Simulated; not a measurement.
# PH₄ (doublet): PBE, BLYP, r2SCAN, B97M-V, PBE0, B3LYP, wB97M-V, B2PLYP over vertical spin and charge gaps, def2-QZVPP

Aim: run PH₄ (doublet) with these functionals over vertical spin and charge gaps, and hold them against the top wave-function level at the same points.

Program: an electronic-structure code, Gaussian basis. Level of theory: def2-QZVPP, all electrons in the functionals, frozen cores in the correlation of double hybrids and RPA. These are calculated values, not measurements.

To be run: PBE, BLYP, r2SCAN, B97M-V, PBE0, B3LYP, wB97M-V, B2PLYP, at charge 0, doublet; charge 0, quartet; charge 1, singlet; charge 1, triplet.

2 further runs of the same task are left out: 2 set aside as unsound or not needed.

## 1. What is computed

The geometry is a PBE0/def2-TZVP stationary point (not a proven minimum).

5 atoms, charge 0, spin multiplicity 2.

Atoms are counted from 1 here; the program's logs count them from 0.

Bond lengths: P1–H2 1.519 Å, P1–H3 1.410 Å, P1–H4 1.410 Å, P1–H5 1.519 Å. Angles: H2–P1–H3 92.8°, H2–P1–H4 92.8°, H2–P1–H5 171.2°, H3–P1–H4 99.8°, H3–P1–H5 92.8°, H4–P1–H5 92.8°.

Coordinates:

```xyz
5
H4P
P     0.0456    0.0000    0.0000
H     0.1616    0.0000   -1.5147
H    -0.8626    1.0782    0.0000
H    -0.8626   -1.0782    0.0000
H     0.1616    0.0000    1.5147
```

No dispersion term is added; B97M-V, wB97M-V hold VV10 nonlocal correlation. B3LYP takes the VWN-RPA correlation.

The geometry shown and the zero of energy belong to the point charge 0, doublet. The yardstick, UCCSD(T), and other wave-function levels (R restricted, U unrestricted, valence and pair active spaces) come from earlier runs.

## 2. PBE, charge 0, doublet

File in.yaml:

```yaml
crystal:
  periodic: [false, false, false]
  atoms:
    - {symbol: P, position_ang: [0.045627, 0.000000, 0.000000]}
    - {symbol: H, position_ang: [0.161577, 0.000000, -1.514668]}
    - {symbol: H, position_ang: [-0.862630, 1.078238, 0.000000]}
    - {symbol: H, position_ang: [-0.862630, -1.078238, 0.000000]}
    - {symbol: H, position_ang: [0.161577, 0.000000, 1.514668]}
basis:
  gaussian: {orbitals: "def2-QZVPP.json"}
magnetization: {spin_polarized: true, initial_magnetization: 1}
hamiltonian: {xc: {name: PBE}}
output: {orbitals: {seedname: orbitals}}
```

On the command line:

```sh
> dft run in.yaml --threads 1 --pin off --events-out ev --progress --plain --max-ram 2393MiB
```

Standard output, cut to the lines that bear on the results:

```text
Functional definition: PBE
  name "PBE"
  cite "Perdew, Burke & Ernzerhof, Phys. Rev. Lett. 77, 3865 (1996) doi:10.1103/PhysRevLett.77.3865"
  parent pbe
[...]
606 factors; their error is unknown
[...]
mean field -9347.54284275 eV, -343.5158634790 hartree, gradient 1.7e-5 eV, S^2 0.755495; 0 other end points of the search recorded, 0 dependent functions left out
reference -9347.54288575 eV, -343.5158650591 hartree; 10, 9 occupied and 180, 181 virtual orbitals, 606 factors
Total energy: -9347.54288575 eV, -343.5158650591 hartree
```

Run time: 2.6 s. Hardware: 1 thread of Arm Neoverse V2, shared host.

From the report: ⟨S²⟩ of the determinant 0.755 (pure doublet: 0.75).

## 3. PBE, charge 0, quartet

in.yaml, as its differences from that of step 2:

```diff
@@ -10,3 +10,3 @@
   gaussian: {orbitals: "def2-QZVPP.json"}
-magnetization: {spin_polarized: true, initial_magnetization: 1}
+magnetization: {spin_polarized: true, initial_magnetization: 3}
 hamiltonian: {xc: {name: PBE}}
```

The command is unchanged.

Standard output, cut to the lines that bear on the results:

```text
Functional definition: PBE
  name "PBE"
  cite "Perdew, Burke & Ernzerhof, Phys. Rev. Lett. 77, 3865 (1996) doi:10.1103/PhysRevLett.77.3865"
  parent pbe
[...]
606 factors; their error is unknown
[...]
mean field -9340.50861400 eV, -343.2573603403 hartree, gradient 5.2e-6 eV, S^2 3.757524; 4 other end points of the search recorded, 0 dependent functions left out
reference -9340.50866169 eV, -343.2573620930 hartree; 11, 8 occupied and 179, 182 virtual orbitals, 606 factors
Total energy: -9340.50866169 eV, -343.2573620930 hartree
```

It took 7.5 s on 1 thread of Arm Neoverse V2, shared host; peak memory 0.32 GiB.

From the report: ⟨S²⟩ of the determinant 3.758 (pure quartet: 3.75).

From charge 0, doublet: +162.2 kcal/mol.

## 4. PBE, charge 1, singlet

in.yaml, as its differences from that of step 3:

```diff
@@ -10,3 +10,3 @@
   gaussian: {orbitals: "def2-QZVPP.json"}
-magnetization: {spin_polarized: true, initial_magnetization: 3}
+total_charge: 1
 hamiltonian: {xc: {name: PBE}}
```

Launched as before.

Standard output, cut to the lines that bear on the results:

```text
Functional definition: PBE
  name "PBE"
  cite "Perdew, Burke & Ernzerhof, Phys. Rev. Lett. 77, 3865 (1996) doi:10.1103/PhysRevLett.77.3865"
  parent pbe
[...]
606 factors; their error is unknown
[...]
mean field -9339.85115565 eV, -343.2331991917 hartree, gradient 3.1e-5 eV, S^2 0.000000; 0 other end points of the search recorded, 0 dependent functions left out
reference -9339.85119218 eV, -343.2332005341 hartree; 9, 9 occupied and 181, 181 virtual orbitals, 606 factors
Total energy: -9339.85119218 eV, -343.2332005341 hartree
```

Run time: 1.4 s. Hardware: 1 thread of Arm Neoverse V2, shared host.

From charge 0, doublet: +177.4 kcal/mol.

## 5. PBE, charge 1, triplet

in.yaml, as its differences from that of step 4:

```diff
@@ -11,2 +11,3 @@
 total_charge: 1
+magnetization: {spin_polarized: true, initial_magnetization: 2}
 hamiltonian: {xc: {name: PBE}}
```

Launched as before.

Standard output, cut to the lines that bear on the results:

```text
Functional definition: PBE
  name "PBE"
  cite "Perdew, Burke & Ernzerhof, Phys. Rev. Lett. 77, 3865 (1996) doi:10.1103/PhysRevLett.77.3865"
  parent pbe
[...]
606 factors; their error is unknown
[...]
mean field -9335.74759980 eV, -343.0823962957 hartree, gradient 5.7e-6 eV, S^2 2.006513; 0 other end points of the search recorded, 0 dependent functions left out
reference -9335.74764143 eV, -343.0823978256 hartree; 10, 8 occupied and 180, 182 virtual orbitals, 606 factors
Total energy: -9335.74764143 eV, -343.0823978256 hartree
```

Wall time 2.6 s (1 thread of Arm Neoverse V2, shared host).

From the report: ⟨S²⟩ of the determinant 2.007 (pure triplet: 2.00).

From charge 0, doublet: +272.0 kcal/mol.

## 6. BLYP, charge 0, doublet

in.yaml, as its differences from that of step 5:

```diff
@@ -10,5 +10,3 @@
   gaussian: {orbitals: "def2-QZVPP.json"}
-total_charge: 1
-magnetization: {spin_polarized: true, initial_magnetization: 2}
-hamiltonian: {xc: {name: PBE}}
-output: {orbitals: {seedname: orbitals}}
+magnetization: {spin_polarized: true, initial_magnetization: 1}
+hamiltonian: {xc: {name: BLYP}}
```

Launched as before.

Standard output, cut to the lines that bear on the results:

```text
Functional definition: BLYP
  name "BLYP"
  cite "Becke, Phys. Rev. A 38, 3098 (1988) doi:10.1103/PhysRevA.38.3098"
  cite "Lee, Yang & Parr, Phys. Rev. B 37, 785 (1988) doi:10.1103/PhysRevB.37.785"
[...]
606 factors; their error is unknown
[...]
mean field -9351.85316733 eV, -343.6742649854 hartree, gradient 1.3e-5 eV, S^2 0.755039; 0 other end points of the search recorded, 0 dependent functions left out
reference -9351.85348146 eV, -343.6742765297 hartree; 10, 9 occupied and 180, 181 virtual orbitals, 606 factors
Total energy: -9351.85348146 eV, -343.6742765297 hartree
```

Run time: 2.7 s. Hardware: 1 thread of Arm Neoverse V2, shared host.

From the report: ⟨S²⟩ of the determinant 0.755 (pure doublet: 0.75).

## 7. BLYP, charge 0, quartet

in.yaml, as its differences from that of step 6:

```diff
@@ -10,3 +10,3 @@
   gaussian: {orbitals: "def2-QZVPP.json"}
-magnetization: {spin_polarized: true, initial_magnetization: 1}
+magnetization: {spin_polarized: true, initial_magnetization: 3}
 hamiltonian: {xc: {name: BLYP}}
```

Launched as before.

Standard output, cut to the lines that bear on the results:

```text
Functional definition: BLYP
  name "BLYP"
  cite "Becke, Phys. Rev. A 38, 3098 (1988) doi:10.1103/PhysRevA.38.3098"
  cite "Lee, Yang & Parr, Phys. Rev. B 37, 785 (1988) doi:10.1103/PhysRevB.37.785"
[...]
606 factors; their error is unknown
[...]
mean field -9344.69568127 eV, -343.4112322244 hartree, gradient 5.3e-6 eV, S^2 3.757095; 4 other end points of the search recorded, 0 dependent functions left out
reference -9344.69600568 eV, -343.4112441462 hartree; 11, 8 occupied and 179, 182 virtual orbitals, 606 factors
Total energy: -9344.69600568 eV, -343.4112441462 hartree
```

It took 7.5 s on 1 thread of Arm Neoverse V2, shared host; peak memory 0.32 GiB.

From the report: ⟨S²⟩ of the determinant 3.757 (pure quartet: 3.75).

From charge 0, doublet: +165.1 kcal/mol.

## 8. BLYP, charge 1, singlet

in.yaml, as its differences from that of step 7:

```diff
@@ -10,3 +10,3 @@
   gaussian: {orbitals: "def2-QZVPP.json"}
-magnetization: {spin_polarized: true, initial_magnetization: 3}
+total_charge: 1
 hamiltonian: {xc: {name: BLYP}}
```

Same command.

Standard output, cut to the lines that bear on the results:

```text
Functional definition: BLYP
  name "BLYP"
  cite "Becke, Phys. Rev. A 38, 3098 (1988) doi:10.1103/PhysRevA.38.3098"
  cite "Lee, Yang & Parr, Phys. Rev. B 37, 785 (1988) doi:10.1103/PhysRevB.37.785"
[...]
606 factors; their error is unknown
[...]
mean field -9344.22058792 eV, -343.3937728657 hartree, gradient 3.5e-5 eV, S^2 0.000000; 0 other end points of the search recorded, 0 dependent functions left out
reference -9344.22086105 eV, -343.3937829033 hartree; 9, 9 occupied and 181, 181 virtual orbitals, 606 factors
Total energy: -9344.22086105 eV, -343.3937829033 hartree
```

It took 1.5 s on 1 thread of Arm Neoverse V2, shared host.

From charge 0, doublet: +176.0 kcal/mol.

## 9. BLYP, charge 1, triplet

in.yaml, as its differences from that of step 8:

```diff
@@ -11,2 +11,3 @@
 total_charge: 1
+magnetization: {spin_polarized: true, initial_magnetization: 2}
 hamiltonian: {xc: {name: BLYP}}
```

Launched as before.

Standard output, cut to the lines that bear on the results:

```text
Functional definition: BLYP
  name "BLYP"
  cite "Becke, Phys. Rev. A 38, 3098 (1988) doi:10.1103/PhysRevA.38.3098"
  cite "Lee, Yang & Parr, Phys. Rev. B 37, 785 (1988) doi:10.1103/PhysRevB.37.785"
[...]
606 factors; their error is unknown
[...]
mean field -9340.11318355 eV, -343.2428285394 hartree, gradient 5.3e-6 eV, S^2 2.006711; 0 other end points of the search recorded, 0 dependent functions left out
reference -9340.11346795 eV, -343.2428389910 hartree; 10, 8 occupied and 180, 182 virtual orbitals, 606 factors
Total energy: -9340.11346795 eV, -343.2428389910 hartree
```

It took 2.9 s on 1 thread of Arm Neoverse V2, shared host.

From the report: ⟨S²⟩ of the determinant 2.007 (pure triplet: 2.00).

From charge 0, doublet: +270.7 kcal/mol.

## 10. r2SCAN, charge 0, doublet

in.yaml, as its differences from that of step 9:

```diff
@@ -10,4 +10,3 @@
   gaussian: {orbitals: "def2-QZVPP.json"}
-total_charge: 1
-magnetization: {spin_polarized: true, initial_magnetization: 2}
-hamiltonian: {xc: {name: BLYP}}
+magnetization: {spin_polarized: true, initial_magnetization: 1}
+hamiltonian: {xc: {name: r2SCAN}}
```

The command is unchanged.

Standard output, cut to the lines that bear on the results:

```text
Functional definition: r2SCAN
  name "r2SCAN"
  cite "Furness, Kaplan, Ning, Perdew & Sun, J. Phys. Chem. Lett. 11, 8208 (2020) doi:10.1021/acs.jpclett.0c02405"
  cite "Furness, Kaplan, Ning, Perdew & Sun, J. Phys. Chem. Lett. 11, 9248 (2020) doi:10.1021/acs.jpclett.0c03077"
  parent r2scan
[...]
606 factors; their error is unknown
[...]
mean field -9351.33046968 eV, -343.6550562011 hartree, gradient 4.1e-5 eV, S^2 0.761163; 0 other end points of the search recorded, 0 dependent functions left out
reference -9351.33048560 eV, -343.6550567862 hartree; 10, 9 occupied and 180, 181 virtual orbitals, 606 factors
Total energy: -9351.33048560 eV, -343.6550567862 hartree
```

Run time: 5.5 s. Hardware: 1 thread of Arm Neoverse V2, shared host.

From the report: ⟨S²⟩ of the determinant 0.761 (pure doublet: 0.75).

## 11. r2SCAN, charge 0, quartet

in.yaml, as its differences from that of step 10:

```diff
@@ -10,3 +10,3 @@
   gaussian: {orbitals: "def2-QZVPP.json"}
-magnetization: {spin_polarized: true, initial_magnetization: 1}
+magnetization: {spin_polarized: true, initial_magnetization: 3}
 hamiltonian: {xc: {name: r2SCAN}}
```

The command is unchanged.

Standard output, cut to the lines that bear on the results:

```text
Functional definition: r2SCAN
  name "r2SCAN"
  cite "Furness, Kaplan, Ning, Perdew & Sun, J. Phys. Chem. Lett. 11, 8208 (2020) doi:10.1021/acs.jpclett.0c02405"
  cite "Furness, Kaplan, Ning, Perdew & Sun, J. Phys. Chem. Lett. 11, 9248 (2020) doi:10.1021/acs.jpclett.0c03077"
  parent r2scan
[...]
606 factors; their error is unknown
[...]
mean field -9344.35370690 eV, -343.3986648983 hartree, gradient 2.9e-6 eV, S^2 3.767785; 4 other end points of the search recorded, 0 dependent functions left out
reference -9344.35372329 eV, -343.3986655006 hartree; 11, 8 occupied and 179, 182 virtual orbitals, 606 factors
Total energy: -9344.35372329 eV, -343.3986655006 hartree
```

Run time: 13 s. Hardware: 1 thread of Arm Neoverse V2, shared host; peak memory 0.32 GiB.

From the report: ⟨S²⟩ of the determinant 3.768 (pure quartet: 3.75).

From charge 0, doublet: +160.9 kcal/mol.

## 12. r2SCAN, charge 1, singlet

in.yaml, as its differences from that of step 11:

```diff
@@ -10,3 +10,3 @@
   gaussian: {orbitals: "def2-QZVPP.json"}
-magnetization: {spin_polarized: true, initial_magnetization: 3}
+total_charge: 1
 hamiltonian: {xc: {name: r2SCAN}}
```

Launched as before.

Standard output, cut to the lines that bear on the results:

```text
Functional definition: r2SCAN
  name "r2SCAN"
  cite "Furness, Kaplan, Ning, Perdew & Sun, J. Phys. Chem. Lett. 11, 8208 (2020) doi:10.1021/acs.jpclett.0c02405"
  cite "Furness, Kaplan, Ning, Perdew & Sun, J. Phys. Chem. Lett. 11, 9248 (2020) doi:10.1021/acs.jpclett.0c03077"
  parent r2scan
[...]
606 factors; their error is unknown
[...]
mean field -9343.51773728 eV, -343.3679435811 hartree, gradient 1.6e-5 eV, S^2 0.000000; 0 other end points of the search recorded, 0 dependent functions left out
reference -9343.51774837 eV, -343.3679439890 hartree; 9, 9 occupied and 181, 181 virtual orbitals, 606 factors
Total energy: -9343.51774837 eV, -343.3679439890 hartree
```

Wall time 2.8 s (1 thread of Arm Neoverse V2, shared host).

From charge 0, doublet: +180.2 kcal/mol.

## 13. r2SCAN, charge 1, triplet

in.yaml, as its differences from that of step 12:

```diff
@@ -11,2 +11,3 @@
 total_charge: 1
+magnetization: {spin_polarized: true, initial_magnetization: 2}
 hamiltonian: {xc: {name: r2SCAN}}
```

The command is unchanged.

Standard output, cut to the lines that bear on the results:

```text
Functional definition: r2SCAN
  name "r2SCAN"
  cite "Furness, Kaplan, Ning, Perdew & Sun, J. Phys. Chem. Lett. 11, 8208 (2020) doi:10.1021/acs.jpclett.0c02405"
  cite "Furness, Kaplan, Ning, Perdew & Sun, J. Phys. Chem. Lett. 11, 9248 (2020) doi:10.1021/acs.jpclett.0c03077"
  parent r2scan
[...]
606 factors; their error is unknown
[...]
mean field -9339.54905729 eV, -343.2220972818 hartree, gradient 2.4e-5 eV, S^2 2.015734; 0 other end points of the search recorded, 0 dependent functions left out
reference -9339.54907194 eV, -343.2220978202 hartree; 10, 8 occupied and 180, 182 virtual orbitals, 606 factors
Total energy: -9339.54907194 eV, -343.2220978202 hartree
```

It took 5 s on 1 thread of Arm Neoverse V2, shared host.

From the report: ⟨S²⟩ of the determinant 2.016 (pure triplet: 2.00).

From charge 0, doublet: +271.7 kcal/mol.

(Part 1 of 3 ends here.)
